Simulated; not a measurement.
For rock-salt NaBr, LDA (PAW) gives:

```
Property                               Value
------------------------------  ------------
equilibrium lattice constant a       5.785 Å
bulk modulus                        26.5 GPa
cohesive energy                 3.19 eV/atom
band gap at the measured cell        3.79 eV
```

**Question.** What does PBE0 (PAW) give for the same quantities?

**Answer.** 
- lattice constant a: 5.987 Å (grows by 3.5 %)
- bulk modulus: 20.6 GPa (drops by 22 %)
- cohesive energy: 2.84 eV/atom (falls by 0.35 eV/atom)
- band gap at the measured cell: 6.06 eV (grows by 2.27 eV)

For comparison: lattice constant a 5.926 Å (measured, low temperature, not corrected to a static lattice; as tabulated in Doll and Stoll (1998), arXiv:cond-mat/9801031); bulk modulus 22.6 GPa (measured, 4 K, no zero-point or thermal correction; as tabulated in Doll and Stoll (1998), arXiv:cond-mat/9801031); band gap 7.1 eV (measured, temperature not stated, not corrected to a static lattice; as tabulated in Aguado et al. (1998), arXiv:cond-mat/9809176).

Changes are worked out from the printed values.

Unless a cell is named, each level is at its own relaxed cell (LDA 24.20, PBE0 26.82 Å³/atom).

Spin–orbit coupling is included only where a level's name says +SOC; with heavier elements it mostly lowers gaps and can invert bands. Density-functional gaps are differences of (generalised) Kohn–Sham levels.

The program's density-functional and Hartree–Fock values are scalar-relativistic unless marked +SOC, with PAW data made under PBE.
